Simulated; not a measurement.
**Question.** GeS in space group Pnma (No. 62; Ge on 4c, S on 4c) is relaxed with PBE in a plane-wave PAW code. What lattice parameters of the conventional cell result?

**Answer.** a = 8.237 Å, b = 3.640 Å, c = 5.859 Å.

**Question.** Give the free coordinates with the occupied sites.

**Answer.** In one choice of origin and axes:

```tsv
atom	site	symmetry	x	y	z
Ge	4c	.m.	0.0198	0.2500	0.7418
S	4c	.m.	0.3269	0.2500	0.4213
```

**Question.** Is it a metal or does it have a gap at this level?

**Answer.** A gap of 0.80 eV, indirect.

Measured, for comparison: gap (eV) 1.65 [room temperature; as given in M. J. van Setten, M. Giantomassi, X. Gonze et al., Physical review. B. (2017), arXiv:1709.07349] against 0.80 (0.79 with spin–orbit coupling); HSE06 1.37. The calculation is for a static lattice.

The PBE relaxation kept the symmetry of its start. The volume moved by 57 % from the start of the relaxation. Scalar-relativistic: spin–orbit coupling is off unless named, which matters more the heavier the elements.

Potentials: the later of the program's two PAW sets.
